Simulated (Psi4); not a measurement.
**C4H6 (cyclobutene) at HSE06/def2-SVP**

Aim: the vertical ionisation energy of C4H6 (cyclobutene) at HSE06/def2-SVP, from 2 runs. 

The results are computed with Psi4 1.11.

**What was measured.**

NIST CCCBDB quotes, for the gas: dipole moment 0.13 D.

How close the calculation comes is told below.

## 1. The structure to begin with

C4H6: 10 atoms, total charge 0, spin state singlet. As SMILES, `C1=CCC1`. The coordinates come from a PBE0-D4/def2-TZVP relaxation.

Bond lengths: C1–C2 1.334 Å, C2–C3 1.508 Å, C1–C4 1.508 Å, C3–C4 1.558 Å, C1–H5 1.084 Å, C2–H6 1.084 Å, C3–H7 1.093 Å, C3–H8 1.094 Å, C4–H9 1.093 Å, C4–H10 1.094 Å. Some angles: C1–C2–C3 94.3°, C2–C1–C4 94.3°, C2–C3–C4 85.7°, C1–C4–C3 85.7°, C1–C2–H6 133.5°, C3–C2–H6 132.2°, C2–C1–H5 133.5°, C4–C1–H5 132.2°, C2–C3–H7 115.8°, C2–C3–H8 115.8°.

## 2. Energy and gradient at HSE06/def2-SVP

The input, calc.inp:

```
memory 1600 mb

molecule system {
  C     -0.62360962     1.90956825    -0.73019017
  C     -2.06925011     0.23016864     0.47167564
  C      0.02966870    -1.67089584     0.78442531
  C      1.71832797     0.29101782    -0.61964120
  H     -0.97585457     3.76962567    -1.51348165
  H     -4.03928959     0.21070446     1.03368019
  H     -0.22449946    -3.46462388    -0.20919268
  H      0.59998804    -2.07095086     2.72989836
  H      3.28302120     1.04615238     0.49888770
  H      2.45853369    -0.34770961    -2.44020334
  units au
  symmetry c1
}

set globals {
  basis def2-SVP
  puream true
  e_convergence 1e-09
  d_convergence 1e-08
  scf_type pk
  dft_radial_points 99
  dft_spherical_points 590
}

gradient('hse06')
print_variables()
```

Run with:

```bash
$ psi4 calc.inp calc.out -n 1
```

calc.out, cut to the lines that bear on the results:

```text
[...]
  Running in c1 symmetry.
[...]
  Nuclear repulsion =  113.694935762293468
[...]
  Multiplicity = 1
[...]
  Nalpha       = 15
  Nbeta        = 15
[...]
    Number of basis functions: 86
[...]
   @RKS iter   1:  -155.35666002672502    4.90198e-02   8.67314e-03 ADIIS/DIIS
[...]
   @RKS iter  10:  -155.68221862849305   -7.74776e-11   5.37069e-09 DIIS
[...]
    Orbital Energies [Eh]
    ---------------------
    Doubly Occupied:
       1A    -10.217474     2A    -10.217456     3A    -10.214999
       4A    -10.214212     5A     -0.864442     6A     -0.653125
       7A     -0.640381     8A     -0.507151     9A     -0.499074
      10A     -0.457781    11A     -0.382015    12A     -0.355325
      13A     -0.326262    14A     -0.315311    15A     -0.247302
[...]
  @RKS Final Energy:  -155.68221862849305
   => Energetics <=
    Nuclear Repulsion Energy =            113.6949357622934684
    One-Electron Energy =                -433.1887412899389460
    Two-Electron Energy =                 182.2898472004241057
    DFT Exchange-Correlation Energy =     -18.4782603012716855
    Empirical Dispersion Energy =           0.0000000000000000
    VV10 Nonlocal Energy =                  0.0000000000000000
    Total Energy =                       -155.6822186284930467
[...]
 Multipole Moments:
 ------------------------------------------------------------------------------------
     Multipole            Electronic (a.u.)      Nuclear  (a.u.)        Total (a.u.)
 ------------------------------------------------------------------------------------
 L = 1.  Multiply by 2.5417464519 to convert [e a0] to [Debye]
 Dipole X            :         -1.0569035            1.1099155            0.0530119
 Dipole Y            :          0.8376437           -0.8796648           -0.0420211
 Dipole Z            :         -0.1007541            0.1058212            0.0050671
 Magnitude           :                                                    0.0678360
[...]
  -Total Gradient:
     Atom            X                  Y                   Z
    ------   -----------------  -----------------  -----------------
       1       -0.005292340967    -0.000539170866     0.001748250185
       2       -0.000486752649     0.005113830985    -0.002299436636
       3        0.000272177807    -0.005858195132     0.002635266614
       4        0.005988882527     0.000879742084    -0.002037644103
       5        0.001187473694    -0.006247537081     0.002627575399
       6        0.006631298047     0.000059801656    -0.001884757617
       7        0.000757993788     0.005606075265     0.002724013784
       8       -0.001628379151     0.001520651447    -0.005793692423
       9       -0.004926358888    -0.002282621821    -0.003109468814
      10       -0.002505977842     0.001748993830     0.005389701692
[...]
```

Wall time 46 s (1 thread of Intel Xeon Platinum 8488C (Sapphire Rapids), shared host); peak memory 1 GiB.

## 3. The doublet cation

The input, input.json:

```json
{
  "schema_name": "qcschema_input",
  "schema_version": 1,
  "molecule": {
    "schema_name": "qcschema_molecule",
    "schema_version": 2,
    "symbols": ["C", "C", "C", "C", "H", "H", "H", "H", "H", "H"],
    "geometry": [-0.62360962, 1.90956825, -0.73019017, -2.06925011, 0.23016864, 0.47167564, 0.0296687, -1.67089584, 0.78442531, 1.71832797, 0.29101782, -0.6196412, -0.97585457, 3.76962567, -1.51348165, -4.03928959, 0.21070446, 1.03368019, -0.22449946, -3.46462388, -0.20919268, 0.59998804, -2.07095086, 2.72989836, 3.2830212, 1.04615238, 0.4988877, 2.45853369, -0.34770961, -2.44020334],
    "molecular_charge": 1,
    "molecular_multiplicity": 2,
    "fix_symmetry": "c1",
    "fix_com": true,
    "fix_orientation": true
  },
  "driver": "gradient",
  "model": {
    "method": "hse06",
    "basis": "def2-SVP"
  },
  "keywords": {
    "reference": "uks",
    "puream": true,
    "e_convergence": 1e-09,
    "d_convergence": 1e-08,
    "scf_type": "pk",
    "dft_radial_points": 99,
    "dft_spherical_points": 590,
    "maxiter": 200
  }
}
```

Run with:

```bash
$ psi4 --qcschema input.json -n 1 --memory 1600MB
```

stdout, cut to the lines that bear on the results:

```text
[...]
  Running in c1 symmetry.
[...]
  Nuclear repulsion =  113.694935762293468
[...]
  Multiplicity = 2
[...]
  Nalpha       = 15
  Nbeta        = 14
[...]
    Number of basis functions: 86
[...]
   @UKS iter   1:  -155.17210835812756    2.33571e-01   6.32673e-03 DIIS/ADIIS
[...]
   @UKS iter  11:  -155.33504114188989   -1.96394e-11   5.85160e-09 DIIS
[...]
   @S^2 Observed:                7.530528780E-01
[...]
  @UKS Final Energy:  -155.33504114188989
   => Energetics <=
    Nuclear Repulsion Energy =            113.6949357622934684
    One-Electron Energy =                -425.3000858144358176
    Two-Electron Energy =                 174.5022004106077986
    DFT Exchange-Correlation Energy =     -18.2320915003553417
    Empirical Dispersion Energy =           0.0000000000000000
    VV10 Nonlocal Energy =                  0.0000000000000000
    Total Energy =                       -155.3350411418898886
[...]
 Multipole Moments:
 ------------------------------------------------------------------------------------
     Multipole            Electronic (a.u.)      Nuclear  (a.u.)        Total (a.u.)
 ------------------------------------------------------------------------------------
 L = 1.  Multiply by 2.5417464519 to convert [e a0] to [Debye]
 Dipole X            :          4.0705407           -4.5672790           -0.4967384
 Dipole Y            :         -3.3058685            3.7023514            0.3964828
 Dipole Z            :          0.4145128           -0.4627939           -0.0482811
 Magnitude           :                                                    0.6374000
[...]
  -Total Gradient:
     Atom            X                  Y                   Z
    ------   -----------------  -----------------  -----------------
       1       -0.074447958786    -0.047893661687     0.043605464583
       2        0.034916179739     0.079218917004    -0.047371786511
       3        0.006944151775    -0.021224438348     0.008055351131
       4        0.022982300762    -0.002507663312    -0.005205415878
       5        0.003195039955    -0.008447426922     0.003108014370
       6        0.009262291034    -0.001417376693    -0.001924088200
       7        0.005572572367     0.008624166152     0.000679361767
       8        0.002870922907     0.004001132834    -0.008969902152
       9       -0.007020730039    -0.007458442053    -0.000804080699
      10       -0.004280952310    -0.002890305122     0.008826490709
[...]
```

Run time: 60 s. Hardware: 1 thread of Intel Xeon Platinum 8488C (Sapphire Rapids), shared host; peak memory 1 GiB.

## 4. Summary of results

At HSE06/def2-SVP:

| quantity | value |
| --- | --- |
| singlet C4H6: total energy | -155.68222 Eh |
| singlet C4H6: dipole moment | 0.17 D |
| singlet C4H6: HOMO energy | -6.73 eV |
| singlet C4H6: LUMO energy | 0.28 eV |
| singlet C4H6: HOMO–LUMO gap | 7.01 eV |
| singlet C4H6: largest force on an atom | 0.355 eV/Å |
| doublet cation: total energy | -155.33504 Eh |
| doublet cation: HOMO energy (highest over α and β) | -15.06 eV |
| doublet cation: LUMO energy (lowest over α and β) | -12.12 eV |
| doublet cation: ⟨S²⟩ | 0.753 |
| doublet cation: largest force on an atom | 5.075 eV/Å |
| vertical ionisation energy (to the doublet cation) | 9.447 eV |

**Reading.** The vertical ionisation energy comes to 9.45 eV (218 kcal/mol). The largest force (singlet C4H6) is 0.35 eV/Å: the shape isn't a stationary point for this species at this level. The negative HOMO energy of the first species, 6.73 eV, lies 2.72 eV below that difference. At HSE06/def2-SVP: The measured dipole moment is 0.13 D (NIST CCCBDB); the computed value is 0.04 D (33 %) too high.
